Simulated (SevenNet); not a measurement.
System: rock-salt RbI. Method: the machine-learned potential SevenNet-l3i5 (trained on PBE and PBE+U data).

The volume scan:

| V (Å³/atom) | E − E_lowest (meV/atom) | P (GPa) |
|---|---|---|
| 49.463 | 6.23 | 0.665 |
| 50.252 | 3.42 | 0.479 |
| 51.042 | 1.49 | 0.308 |
| 51.831 | 0.37 | 0.149 |
| 52.620 | 0.00 | 0.002 |
| 53.410 | 0.33 | -0.133 |
| 54.199 | 1.29 | -0.258 |
| 54.988 | 2.85 | -0.373 |
| 55.778 | 4.95 | -0.479 |

Q: What bulk modulus B0 and pressure derivative B′ does a third-order Birch–Murnaghan fit give?

A: V0 = 52.633 Å³/atom, B0 = 9.4 GPa, B′ = 4.3 (fit to the energies at full precision).

Measured, for comparison: bulk modulus 13.1 GPa (4 K, no zero-point or thermal correction; as tabulated in Doll and Stoll (1998), arXiv:cond-mat/9801031); equilibrium volume per atom 47.89 Å³/atom (low temperature, no zero-point or thermal correction; as tabulated in Doll and Stoll (1998), arXiv:cond-mat/9801031). Computed less measured: bulk modulus -28 %, equilibrium volume per atom +9.9 %.

A machine-learned potential is trained on density-functional data: it inherits that level's misses and adds fitting errors of its own.

Note: this model's volume lies 6 % above that of the starting cell (a measured, published or database cell).
